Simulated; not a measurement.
**CH₂ (triplet): inputs that go wrong at scale of all distances = 1.000**

2 inputs are run for CH₂ (triplet) as typed; the log has to tell whether the result can be used and what must change.

Method: the settings change from run to run; program: unnamed code, Gaussian basis.

7 further runs of the same task are left out: 4 that didn't finish, 3 set aside as unsound or not needed.

## (1) The system

The geometry derives from a PBE0/def2-TZVP stationary point (not a proven minimum). All distances are scaled together.

3 atoms, charge 0, spin multiplicity 3.

Atoms are counted from 1 here; the program's logs count them from 0.

Bond lengths: C1–H2 1.079 Å, C1–H3 1.079 Å. Angles: H2–C1–H3 134.8°.

## (2) Attempt 1

File in.yaml:

```yaml
crystal:
  periodic: [false, false, false]
  atoms:
    - {symbol: C, position_ang: [0.000000, -0.059567, 0.000000]}
    - {symbol: H, position_ang: [0.000000, 0.354901, -0.996161]}
    - {symbol: H, position_ang: [0.000000, 0.354901, 0.996161]}
basis:
  gaussian: {orbitals: def2-SVP}
magnetization: {spin_polarized: false, initial_magnetization: 2}
correlation: {method: full_ci, electrons: outside_noble_gas, diis_vectors: 1}
scf: {lower_state_search: off}
```

Launch:

```sh
$ dft run in.yaml --threads 1 --pin off --events-out ev --progress --plain --max-ram 2393MiB
```

What it wrote:

```text
Error: YAML parse error: error: line 10 column 23: unknown variant `full_ci`, expected one of mp2, rpa, ccsd, ccsd_t, bccd, bccd_t, ccsdt, ccsdt_q, ccsdt_q_b, ccsdtq, fci, sc_nevpt2, fic_nevpt4_sd, fic_mrcisd_q, fic_mrcisd_q_relaxed
  --> <input>:10:23
   |
 8 |   gaussian: {orbitals: def2-SVP}
 9 | magnetization: {spin_polarized: false, initial_magnetization: 2}
10 | correlation: {method: full_ci, electrons: outside_noble_gas, diis_vectors: 1}
   |                       ^ unknown variant `full_ci`, expected one of mp2, rpa, ccsd, ccsd_t, bccd, bccd_t, ccsdt, ccsdt_q, ccsdt_q_b, ccsdtq, fci, sc_nevpt2, fic_nevpt4_sd, fic_mrcisd_q, fic_mrcisd_q_relaxed
11 | scf: {lower_state_search: off}
   |
```

Run time: 0.03 s. Hardware: 1 thread of Arm Neoverse V1, shared host.

What is wrong: The run was refused. The method's name isn't one that the program knows. Fix: name one from the list in the message.

## (3) Attempt 2

File in.yaml:

```yaml
crystal:
  periodic: [false, false, false]
  atoms:
    - {symbol: C, position_ang: [0.000000, -0.059567, 0.000000]}
    - {symbol: H, position_ang: [0.000000, 0.354901, -0.996161]}
    - {symbol: H, position_ang: [0.000000, 0.354901, 0.996161]}
basis:
  gaussian: {orbitals: "6-31G*", point_charges: [{charge: -1.00, position_ang: [4.172, -0.278, 0.263]}]}
magnetization: {spin_polarized: false, initial_magnetization: 2}
correlation: {active_space: {window: {electrons: 4, orbitals: 4}, states: [{multiplicity: 3, weights: [1, 1, 1, 1, 1, 1, 1, 1, 1, 1, 1, 1, 1, 1, 1, 1, 1, 1, 1, 1, 1, 1, 1, 1, 1, 1, 1, 1, 1, 1]}]}}
accuracy: high
```

The command is unchanged.

What it wrote:

```text
Functional definition: HF
  name "HF"
  cite "Fock, Z. Phys. 61, 126 (1930) doi:10.1007/BF01340294"
  parent pbe
  exchange = exact_x
  correlation = 0
352 factors; integrals over basis functions are off by at most 3.4e-9 eV
mean field evaluation 1: about -1058.3123 eV, gradient 9.9e0 eV
mean field evaluation 2: about -1058.3128 eV, gradient 9.9e0 eV
mean field evaluation 4: about -1058.9082 eV, gradient 5.2e-1 eV
mean field evaluation 8: about -1058.9119 eV, gradient 6.8e-4 eV
mean field -1058.91191406 eV, -38.9142950856 hartree, gradient 4.7e-8 eV, S^2 2.000000; 0 other end points of the search recorded, 0 dependent functions left out
reference -1058.91191406 eV, -38.9142950856 hartree; 5, 3 occupied and 14, 16 virtual orbitals, 352 factors
Error: 30 states are sought, and the space of determinants holds 15 states of this symmetry and spin
```

It took 0.09 s on 1 thread of Arm Neoverse V1, shared host.

What is wrong: The run stopped with an error. The list of states asked for (weights, spin or count) can't be met. Fix: mend what the message names.

## (4) How the runs ended

```tsv
attempt	level	ended	cause	time
1	'full_ci'/def2-SVP	refused	the method's name isn't one that the program knows	0.03 s
2	CASSCF(4,4)/6-31G*	stopped by an error	the list of states asked for (weights, spin or count) can't be met	0.09 s
```

1 refused, 1 stopped by an error.
